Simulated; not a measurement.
In the unnamed program at the r²SCAN level (PAW), Fe in the bcc (W type) structure (Im-3m) relaxes to a = 2.867 Å.

Electronic character: metallic (no gap). The magnetic state found is ferromagnetic. The net moment is 2.65 μB per atom.

Measured, for comparison: a (Å) 2.853 [static lattice; 0 K; as given in Daniel Mejia-Rodriguez, S. B. Trickey, Physical review. B. (2018), arXiv:1807.09216] against 2.867. The calculation is for a static lattice.

Symmetry was held in the r²SCAN relaxation. The final state is ferromagnetic, chosen from 3 collinear starts compared on coarse meshes (ties went to the first, and starts can fall back to one state), not a proven ground state. Textbook magnetic order: ferromagnetic. Other orbital occupations within this spin state were not tried. For itinerant 3d metals, meta-GGAs of the SCAN family and hybrids are commonly reported to give too large moments.

Potentials: the earlier of the program's two PAW sets. The files were generated under PBE; for other functionals the program regenerates the frozen cores, and for LDA and PBEsol the local potential too.
